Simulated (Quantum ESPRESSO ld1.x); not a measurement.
# Al²⁺ in [Ne] 3s1: an all-electron calculation

Aim: the levels, the sizes of the orbitals and the parts of the energy of the aluminium ion Al2+.

The numbers are computed with Quantum ESPRESSO ld1.x 7.5 (non-relativistic Kohn-Sham, PW91, spin-unpolarised, spherical densities, point nucleus), except any that are marked as measured or tabulated.

### Step 1. The system

| Quantity | Value |
| --- | --- |
| element | aluminium (Z = 13) |
| charge | +2 |
| electrons | 11 |
| configuration | [Ne] 3s1 |

Outer shells as boxes (Hund's rule):

Al²⁺
```
[Ne] core
3s [↑ ]
```

### Step 2. The calculation

ld1.in reads:

```fortran
 &input
    atom='Al',
    iswitch=1,
    rel=0,
    dft='PW91',
    config='[Ne] 3s1',
    prefix='ld1',
    max_out_wfc=37,
    file_charge='ld1.rho',
 /
```

What does the calculation give?

**Answer**, as computed:

| quantity | value |
| --- | --- |
| total energy | -241.422 hartree |
| exchange-correlation share of it | 7.48 % |
| −T/E | 0.9985 |
| highest occupied level | 3s, -23.742 eV |
| most extended occupied level | 3s, <r> = 2.21 bohr |
| radius at density 0.001 e/bohr³ | 3.38 bohr |
| maxima of the radial density | 2 |
| ionisation energy, NIST | 28.448 (exp.) eV |

The radial density shows 2 maxima for 3 occupied principal shells; where shells overlap, one shows as a shoulder or not at all. The ratio −T/E is 0.9985; for a non-relativistic Coulomb system it is 1 up to the kinetic part of correlation. Minus the highest eigenvalue, 23.742 eV, is 83 % of the tabulated ionisation energy (28.448 eV); the potential of a semilocal functional falls off too fast, so its top eigenvalue is too shallow. Spin polarisation and multiplet splitting are left out.

**Sources of the measured values.**

NIST reports: ionisation energy of Al²⁺ 28.4476 eV.

The run behind this took 1.2 s of wall time on one thread (processor not recorded).
